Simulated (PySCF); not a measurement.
# MgH2 (SMILES [H][Mg][H]) at wB97X-V/ccECP-cc-pVDZ (core potential)

What is the vertical ionisation energy of MgH2 at wB97X-V/ccECP-cc-pVDZ (core potential)? 

The calculation is run with PySCF 2.14.0.

6 further runs of the same task are left out: 6 set aside as unsound or not needed.

## (1) The structure to begin with

The species is MgH2 (3 atoms), meant as a singlet with charge 0. As SMILES, `[H][Mg][H]`. Geometry: a GFN2-xTB relaxation, a rough one for these elements and not checked as a minimum.

Bond lengths: Mg1–H2 1.630 Å, Mg1–H3 1.633 Å. Angles: H2–Mg1–H3 179.9°.

## (2) A single-point energy at wB97X-V/ccECP-cc-pVDZ (core potential)

calc.py

```python
# MgH2
from pyscf import gto, dft

mol = gto.M(
    atom='''
Mg     0.001606     0.000907     0.001814
H     -0.033505    -0.041007     3.081614
H      0.031899     0.040100    -3.083428
''',
    ecp={'Mg': 'ccecp', 'H': 'ccecp'},
    max_memory=1860,
    basis='ccecp-cc-pvdz',
    unit='bohr',
    charge=0,
    spin=0,
    verbose=4,
)

mf = dft.RKS(mol, xc='wb97x-v')
mf.conv_tol = 1e-10
mf.grids.level = 5
mf.nlcgrids.level = 1
mf.kernel()
if not mf.converged:
    mf = mf.newton().run(mf.mo_coeff, mf.mo_occ)

etot = mf.e_tot
print(f'total energy: {etot:.8f} hartree')
```

Started as:

```bash
$ OMP_NUM_THREADS=1 python calc.py
```

The program printed:

```text
PySCF version 2.14.0

[INPUT] num. atoms = 3
[INPUT] num. electrons = 4
[INPUT] charge = 0
[INPUT] spin (= nelec alpha-beta = 2S) = 0
[INPUT] symmetry False subgroup None
[INPUT] Mole.unit = bohr
[INPUT] Symbol           X                Y                Z      unit          X                Y                Z       unit  Magmom
[INPUT]  1 Mg     0.000849858601   0.000479963730   0.000959927461 AA    0.001606000000   0.000907000000   0.001814000000 Bohr   0.0
[INPUT]  2 H     -0.017730082452  -0.021699969888   1.630719901652 AA   -0.033505000000  -0.041007000000   3.081614000000 Bohr   0.0
[INPUT]  3 H      0.016880223851   0.021220006158  -1.631679829113 AA    0.031899000000   0.040100000000  -3.083428000000 Bohr   0.0

nuclear repulsion = 1.45963606836174
number of shells = 11
number of NR pGTOs = 73
number of NR cGTOs = 23
basis = ccecp-cc-pvdz
ecp = {'Mg': 'ccecp', 'H': 'ccecp'}

******** <class 'pyscf.dft.rks.RKS'> ********
method = RKS
initial guess = minao
damping factor = 0
level_shift factor = 0
DIIS = <class 'pyscf.scf.diis.CDIIS'>
diis_start_cycle = 1
diis_space = 8
diis_damp = 0
SCF conv_tol = 1e-10
SCF conv_tol_grad = None
SCF max_cycles = 50
direct_scf = True
direct_scf_tol = 1e-13
XC library pyscf.dft.libxc version 7.0.0
    S. Lehtola, C. Steigemann, M. J.T. Oliveira, and M. A.L. Marques.,  SoftwareX 7, 1–5 (2018)
XC functionals = wb97x-v
    N. Mardirossian and M. Head-Gordon.,  Phys. Chem. Chem. Phys. 16, 9904-9924 (2014)
radial grids:
    Treutler-Ahlrichs [JCP 102, 346 (1995); DOI:10.1063/1.469408] (M4) radial grids

becke partition: Becke, JCP 88, 2547 (1988); DOI:10.1063/1.454033
pruning grids: <function nwchem_prune>
grids dens level: 5
symmetrized grids: False
atomic radii adjust function: <function treutler_atomic_radii_adjust>
** Following is NLC and NLC Grids **
NLC functional = wb97x-v
radial grids:
    Treutler-Ahlrichs [JCP 102, 346 (1995); DOI:10.1063/1.469408] (M4) radial grids

becke partition: Becke, JCP 88, 2547 (1988); DOI:10.1063/1.454033
pruning grids: <function nwchem_prune>
grids dens level: 1
symmetrized grids: False
atomic radii adjust function: <function treutler_atomic_radii_adjust>
small_rho_cutoff = 0
Set gradient conv threshold to 1e-05
Initial guess from minao.
tot grids = 88728
tot grids = 11176
init E= -1.73632191813939
  HOMO = -0.302256593351459  LUMO = 0.00607204364480607  gap/eV = 8.39005
cycle= 1 E= -1.97444018187886  delta_E= -0.238  |g|= 0.119  |ddm|= 1.95
  HOMO = -0.347668166768698  LUMO = 0.021568506872319  gap/eV = 10.04744
cycle= 2 E= -1.9845518697399  delta_E= -0.0101  |g|= 0.0281  |ddm|= 0.432
  HOMO = -0.356476618588743  LUMO = 0.0231763094098739  gap/eV = 10.33088
cycle= 3 E= -1.98544717264676  delta_E= -0.000895  |g|= 0.00517  |ddm|= 0.119
  HOMO = -0.353822251799374  LUMO = 0.0235035327137724  gap/eV = 10.26756
cycle= 4 E= -1.985475794259  delta_E= -2.86e-05  |g|= 0.000305  |ddm|= 0.0237
  HOMO = -0.353916826628051  LUMO = 0.0234746611666094  gap/eV = 10.26935
cycle= 5 E= -1.98547586270514  delta_E= -6.84e-08  |g|= 3.48e-05  |ddm|= 0.00151
  HOMO = -0.353914939904121  LUMO = 0.0234705466557642  gap/eV = 10.26918
cycle= 6 E= -1.98547586352863  delta_E= -8.23e-10  |g|= 2.5e-06  |ddm|= 0.000253
  HOMO = -0.353915609499926  LUMO = 0.0234700376262621  gap/eV = 10.26919
cycle= 7 E= -1.9854758635347  delta_E= -6.07e-12  |g|= 2.39e-07  |ddm|= 1.45e-05
  HOMO = -0.353915753074562  LUMO = 0.0234700074384946  gap/eV = 10.26919
Extra cycle  E= -1.98547586353478  delta_E= -7.37e-14  |g|= 6.81e-08  |ddm|= 1.18e-06
converged SCF energy = -1.98547586353478
total energy: -1.98547586 hartree
```

Wall time 6.6 s (1 thread of Arm Neoverse V1, shared host); peak memory 0.18 GiB.

## (3) The doublet cation at the same level

input.py

```python
from pyscf import gto, dft

mol = gto.M(
    atom='''
Mg   0.000850   0.000480   0.000960
H   -0.017730  -0.021700   1.630720
H    0.016880   0.021220  -1.631680
''',
    charge=1,
    max_memory=1860,
    ecp={'Mg': 'ccecp', 'H': 'ccecp'},
    verbose=4,
    basis='ccecp-cc-pvdz',
    spin=1,
)

myscf = dft.UKS(mol, xc='wb97x-v')
myscf.conv_tol = 1e-10
myscf.grids.level = 5
myscf.nlcgrids.level = 1
myscf.kernel()
if not myscf.converged:
    myscf = myscf.newton().run(myscf.mo_coeff, myscf.mo_occ)

e_final = myscf.e_tot
print('E(%s) = %.9f' % ('WB97X-V', e_final))
```

Started as:

```bash
$ OMP_NUM_THREADS=1 python input.py
```

The program printed:

```text
PySCF version 2.14.0

[INPUT] num. atoms = 3
[INPUT] num. electrons = 3
[INPUT] charge = 1
[INPUT] spin (= nelec alpha-beta = 2S) = 1
[INPUT] symmetry False subgroup None
[INPUT] Mole.unit = angstrom
[INPUT] Symbol           X                Y                Z      unit          X                Y                Z       unit  Magmom
[INPUT]  1 Mg     0.000850000000   0.000480000000   0.000960000000 AA    0.001606267206   0.000907068540   0.001814137080 Bohr   0.0
[INPUT]  2 H     -0.017730000000  -0.021700000000   1.630720000000 AA   -0.033504844189  -0.041007056903   3.081614185851 Bohr   0.0
[INPUT]  3 H      0.016880000000   0.021220000000  -1.631680000000 AA    0.031898576983   0.040099988363  -3.083428322930 Bohr   0.0

nuclear repulsion = 1.45963594924173
number of shells = 11
number of NR pGTOs = 73
number of NR cGTOs = 23
basis = ccecp-cc-pvdz
ecp = {'Mg': 'ccecp', 'H': 'ccecp'}

[... 86 lines left out ...]
converged SCF energy = -1.61725920957884  <S^2> = 0.79302496  2S+1 = 2.0425719
E(WB97X-V) = -1.617259210
```

It took 9.3 s on 1 thread of Arm Neoverse V1, shared host; peak memory 0.19 GiB.

## (4) Results

At wB97X-V/ccECP-cc-pVDZ (core potential):

```
                                          quantity        value
                        singlet MgH2: total energy  -1.98548 Eh
                       singlet MgH2: dipole moment       0.01 D
                         singlet MgH2: HOMO energy     -9.63 eV
                         singlet MgH2: LUMO energy      0.64 eV
                       singlet MgH2: HOMO–LUMO gap     10.27 eV
                      doublet cation: total energy  -1.61726 Eh
doublet cation: HOMO energy (highest over α and β)    -16.92 eV
 doublet cation: LUMO energy (lowest over α and β)    -10.39 eV
                              doublet cation: ⟨S²⟩        0.793
vertical ionisation energy (to the doublet cation)    10.020 eV
```

In words: Removing an electron at fixed nuclei costs 10.02 eV (967 kJ/mol). −ε(HOMO) before ionisation, 9.63 eV, is 0.39 eV below this ionisation energy.
